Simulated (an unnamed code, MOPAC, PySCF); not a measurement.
# How well does each level of theory give the lattice parameter a of rock-salt LiH?

Reference value: 3.979 Å (measured, static lattice: zero-point anharmonic expansion removed; as tabulated in Mejia-Rodriguez and Trickey (2018), arXiv:1807.09216).

### Question
Which of these levels gives the largest lattice parameter a for rock-salt LiH: MP2 (PySCF), PBE0 (unnamed code), PM7 semi-empirical Hartree-Fock (MOPAC).

### Answer
PM7 semi-empirical Hartree-Fock (MOPAC) (4.185 Å). PBE0 (3.990 Å) and MP2 (4.009 ± 0.021 Å) lie too close together to be put in order.

Errors against the reference: PM7 semi-empirical Hartree-Fock (MOPAC) +5.18 %, PBE0 +0.28 %, MP2 +0.75 %.

A ± on a computed value is a rough bar: the spread of its extrapolation, a floor set from checks against published values, or a statistical error. PM7 semi-empirical Hartree-Fock (MOPAC): the method was fitted mainly to molecules. PM7 semi-empirical Hartree-Fock (MOPAC): the run uses a supercell at the zone centre in place of a k mesh. The unnamed code's density-functional and Hartree–Fock values are scalar-relativistic unless marked +SOC, with PAW data made under PBE.

Differences are worked out from the printed values.
